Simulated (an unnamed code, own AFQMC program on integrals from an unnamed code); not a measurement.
# SiH₂O (singlet): quantum Monte Carlo beside coupled cluster at scale of all distances = 2.408, cc-pVDZ, part 2 of 2

unnamed code, Gaussian basis, and an in-house AFQMC program on its integrals; all values are calculated; cc-pVDZ, frozen cores. Earlier steps stand in the parts before.

## (9) UHF

in.yaml

```yaml
crystal:
  periodic: [false, false, false]
  atoms:
    - {symbol: Si, position_ang: [0.000000, 0.000000, 1.179184]}
    - {symbol: O, position_ang: [0.000000, 0.000000, -2.470860]}
    - {symbol: H, position_ang: [0.000000, 2.964029, 3.181891]}
    - {symbol: H, position_ang: [0.000000, -2.964029, 3.181891]}
basis:
  gaussian: {orbitals: cc-pVDZ}
magnetization: {spin_polarized: true, initial_magnetization: 0}
hamiltonian: {xc: hf}
output: {orbitals: {seedname: orbitals}}
```

The run is started by

```sh
$ dft run in.yaml --threads 1 --pin off --events-out ev --progress --plain --max-ram 1382MiB
```

Output, shortened:

```text
Functional definition: HF
  name "HF"
  cite "Fock, Z. Phys. 61, 126 (1930) doi:10.1007/BF01340294"
  parent pbe
[...]
405 factors; integrals over basis functions are off by at most 2.2e-4 eV
[...]
mean field -9922.44028163 eV, -364.6429546783 hartree, gradient 4.9e-6 eV, S^2 2.993002; 18 other end points of the search recorded, 0 dependent functions left out
reference -9922.44028163 eV, -364.6429546783 hartree; 12, 12 occupied and 30, 30 virtual orbitals, 405 factors
Total energy: -9922.44028163 eV, -364.6429546783 hartree
```

It took 2.4 s on 1 thread of Intel Xeon 6975P-C (Granite Rapids), shared host.

From the report: ⟨S²⟩ of the determinant 2.993 (pure singlet: 0.00). The determinant is far from a pure spin state, so its energy mixes those of several spin states (harmless only where they are near-degenerate, as at dissociation).

## (10) CCSD(T) on UHF

in.yaml, as its differences from that of step 9:

```diff
@@ -10,3 +10,2 @@
 magnetization: {spin_polarized: true, initial_magnetization: 0}
-hamiltonian: {xc: hf}
-output: {orbitals: {seedname: orbitals}}
+correlation: {method: ccsd_t, electrons: outside_noble_gas, hamiltonian_folder: ham}
```

Launched as before.

Output, shortened:

```text
Functional definition: HF
  name "HF"
  cite "Fock, Z. Phys. 61, 126 (1930) doi:10.1007/BF01340294"
  parent pbe
[...]
405 factors; integrals over basis functions are off by at most 2.2e-4 eV
[...]
mean field -9922.44028163 eV, -364.6429546783 hartree, gradient 4.9e-6 eV, S^2 2.993002; 82 other end points of the search recorded, 0 dependent functions left out
determinant -9922.44028163 eV, -364.6429546783 hartree, with singles and doubles -9927.40493871 eV, -364.8254024607 hartree
determinant -9922.40256006 eV, -364.6415684364 hartree, with singles and doubles -9927.36945479 eV, -364.8240984507 hartree
determinant -9922.38582303 eV, -364.6409533616 hartree, with singles and doubles -9927.35011801 eV, -364.8233878373 hartree
determinant -9922.36677769 eV, -364.6402534584 hartree, with singles and doubles -9927.34253853 eV, -364.8231092964 hartree
[...]
determinant -9921.93364416 eV, -364.6243360946 hartree, with singles and doubles -9926.90055632 eV, -364.8068667498 hartree
determinant -9921.93256374 eV, -364.6242963898 hartree, with singles and doubles -9926.89723452 eV, -364.8067446760 hartree
determinant -9921.92157782 eV, -364.6238926650 hartree, with singles and doubles -9926.88626467 eV, -364.8063415415 hartree
6 core orbitals not correlated: weight in the atoms' cores, before any rotation towards them, 1.000 or more for the frozen orbitals, at most 0.000 for the correlated occupied ones
reference -9922.44028163 eV, -364.6429546783 hartree; 6, 6 occupied and 30, 30 virtual orbitals, 405 factors
second order -4.02899173 eV of doubles, -0.00000000 eV of singles
cycle   1  -4.96800616 eV  change    9.6e-7 eV  update   6.8e-6
perturbative correction -0.05335727 eV, -0.0019608434 hartree
WARN: the results are in doubt because among natural orbitals the method converges to other amplitudes
Total energy: -9927.46164506 eV, -364.8274863806 hartree
In doubt: among natural orbitals the method converges to other amplitudes
```

Run time: 45 s. Hardware: 1 thread of Intel Xeon 6975P-C (Granite Rapids), shared host.

From the report: ⟨S²⟩ of the determinant 2.993 (pure singlet: 0.00); correlation -5.0214 eV; T1 0.010; largest double amplitude 0.09. The determinant is far from a pure spin state, so its energy mixes those of several spin states (harmless only where they are near-degenerate, as at dissociation). The program marks this result as in doubt; its last lines say why.

This run also writes the integrals to the folder ham.

## (11) CCSDT(Q) on UHF

in.yaml, as its differences from that of step 10:

```diff
@@ -10,2 +10,2 @@
 magnetization: {spin_polarized: true, initial_magnetization: 0}
-correlation: {method: ccsd_t, electrons: outside_noble_gas, hamiltonian_folder: ham}
+correlation: {method: ccsdt_q, electrons: outside_noble_gas}
```

Same command.

Output, shortened:

```text
Functional definition: HF
  name "HF"
  cite "Fock, Z. Phys. 61, 126 (1930) doi:10.1007/BF01340294"
  parent pbe
[...]
661 factors; integrals over basis functions are off by at most 1.7e-7 eV
[...]
mean field -9922.44029929 eV, -364.6429553274 hartree, gradient 4.8e-6 eV, S^2 2.993002; 82 other end points of the search recorded, 0 dependent functions left out
determinant -9922.44029929 eV, -364.6429553274 hartree, with singles and doubles -9927.40496711 eV, -364.8254035046 hartree
determinant -9922.40258406 eV, -364.6415693183 hartree, with singles and doubles -9927.36948819 eV, -364.8240996783 hartree
determinant -9922.38584395 eV, -364.6409541305 hartree, with singles and doubles -9927.35014844 eV, -364.8233889556 hartree
determinant -9922.36680251 eV, -364.6402543705 hartree, with singles and doubles -9927.34257357 eV, -364.8231105843 hartree
[...]
determinant -9921.93366929 eV, -364.6243370182 hartree, with singles and doubles -9926.90059205 eV, -364.8068680628 hartree
determinant -9921.93259503 eV, -364.6242975399 hartree, with singles and doubles -9926.89727646 eV, -364.8067462173 hartree
determinant -9921.92161312 eV, -364.6238939620 hartree, with singles and doubles -9926.88630809 eV, -364.8063431370 hartree
6 core orbitals not correlated: weight in the atoms' cores, before any rotation towards them, 1.000 or more for the frozen orbitals, at most 0.000 for the correlated occupied ones
reference -9922.44029929 eV, -364.6429553274 hartree; 6, 6 occupied and 30, 30 virtual orbitals, 661 factors
second order -4.02900602 eV of doubles, -0.00000000 eV of singles
cycle   1  -4.71309109 eV  change   -6.8e-1 eV  update   6.4e-2
[...]
cycle 273  -5.07262503 eV  change    1.8e-7 eV  update   1.1e-6
perturbative correction -0.01392483 eV, -0.0005117279 hartree
Total energy: -9927.52684915 eV, -364.8298825868 hartree
```

Wall time 2.3 min (1 thread of Intel Xeon 6975P-C (Granite Rapids), shared host); peak memory 0.37 GiB.

From the report: ⟨S²⟩ of the determinant 2.993 (pure singlet: 0.00); correlation -5.0865 eV; T1 0.030; largest double amplitude 0.31. The determinant is far from a pure spin state, so its energy mixes those of several spin states (harmless only where they are near-degenerate, as at dissociation).

## (12) Phaseless AFQMC, CISD trial on UHF

It reads the integrals that the CCSD(T) run on this determinant wrote.

The run is started by

```sh
$ afqmc ham --method phaseless --trial cisd --walkers 60 --populations 1 --least-time 40 --time-step 0.005 --steps-per-block 50 --equilibration-blocks 40 --max-blocks 300 --target-error 0.00084 --factor-cut 1e-05 --start spin_pure --seed 8866 --release-times 0.24,0.51,0.99,1.62,2.4 --release-step 0.03 --release-every 4 --taylor-order 6
```

Output:

```text
orbitals 36  electrons 6 6  factors 197 of 405
reference energy -364.64295468 Eh
CCSD correlation -0.18257078 Eh in 52 cycles, weight of the determinant in the CISD state 0.9071
energy of the start -364.812491 Eh
 block  time / (1/Eh)  mean weight  energy / Eh
     1     0.250  1.0032  -364.818357
     2     0.500  1.0008  -364.820986
     3     0.750  1.0027  -364.826949
     4     1.000  0.9992  -364.828289
     5     1.250  1.0008  -364.825815
     6     1.500  1.0019  -364.828494
     7     1.750  0.9971  -364.830358
     8     2.000  0.9978  -364.825722
     9     2.250  1.0018  -364.827577
    10     2.500  1.0008  -364.828029
    11     2.750  0.9993  -364.827820
    16     4.000  1.0003  -364.831334
    21     5.250  0.9980  -364.827173
    26     6.500  0.9987  -364.825729
    31     7.750  1.0015  -364.827803
    36     9.000  1.0003  -364.825618
    41    10.250  1.0014  -364.828095
    46    11.500  1.0006  -364.833342
    51    12.750  1.0003  -364.824631
    56    14.000  0.9973  -364.823859
    61    15.250  1.0017  -364.825053
    66    16.500  0.9973  -364.826377
    71    17.750  0.9989  -364.826758
    76    19.000  0.9993  -364.827428
    81    20.250  0.9982  -364.837461
    86    21.500  1.0009  -364.834030
    91    22.750  1.0004  -364.827492
    96    24.000  1.0035  -364.828687
   101    25.250  1.0021  -364.826394
   106    26.500  0.9944  -364.831957
   111    27.750  0.9996  -364.831546
   116    29.000  1.0001  -364.830993
   121    30.250  0.9984  -364.837534
   126    31.500  1.0034  -364.822207
   131    32.750  1.0003  -364.828948
   136    34.000  0.9989  -364.826673
   141    35.250  0.9975  -364.827223
   146    36.500  1.0022  -364.825236
   151    37.750  0.9971  -364.823273
   156    39.000  1.0015  -364.832219
   161    40.250  1.0026  -364.825485
   166    41.500  1.0024  -364.830031
   171    42.750  0.9999  -364.824562
   176    44.000  1.0013  -364.826249
   181    45.250  1.0024  -364.831713
   186    46.500  1.0027  -364.828672
   191    47.750  0.9976  -364.832085
   196    49.000  0.9999  -364.827001
blocks merged  error / Eh  count
     1  0.000312  160
     2  0.000366  80
     4  0.000425  40
     8  0.000432  20
    16  0.000334  10
released: time / (1/Eh)  energy / Eh  error  mean overlap
  0.24  -364.829409  0.000652  0.9806
  0.51  -364.829569  0.000632  0.9921
  0.99  -364.829418  0.000709  1.0191
  1.62  -364.830928  0.001355  1.0412
  2.40  -364.831308  0.001311  1.0506
energy -364.828529 +/- 0.000432 Eh
```

Hardware: 1 thread of Intel Xeon 6975P-C (Granite Rapids), shared host.

Energy -9927.4900 ± 0.0118 eV. Caveats: constraint bias not in the error; other amplitudes.

## (13) AFQMC on the ladder

On the UHF determinant, counted from CCSDT(Q) (a yardstick, not exact):

```csv
level,energy (eV),from CCSDT(Q) (kcal/mol),statistical error (kcal/mol)
HF,-9922.4403,+117.30,
MP2,-9926.4693,+24.39,
CCSD,-9927.4083,+2.73,
CCSD(T),-9927.4616,+1.50,
CCSDT(Q),-9927.5268,0.00,
"Phaseless AFQMC, CISD trial, step 0.005, 60 walkers",-9927.4900,+0.85,0.27
```

The functionals' totals stand on their own zeros and serve differences with other points: PBE -9938.100 eV; r2SCAN -9942.597 eV; PBE0 -9938.946 eV; B3LYP -9945.005 eV; wB97M-V -9942.776 eV; B2PLYP -9939.343 eV.

## (14) Outcome

What follows sums up all 2 parts.

| quantity | value |
| --- | --- |
| CCSD(T) on UHF from CCSDT(Q) | +1.50 kcal/mol |
| Phaseless AFQMC, CISD trial on UHF from CCSDT(Q) | +0.85 ± 0.27 kcal/mol |

In words: On UHF the phaseless walk with the CISD trial lies +0.85 kcal/mol from CCSDT(Q), 3 times its error bar. Error bars are statistical and leave out the constraint, the time step and what remains of the start.
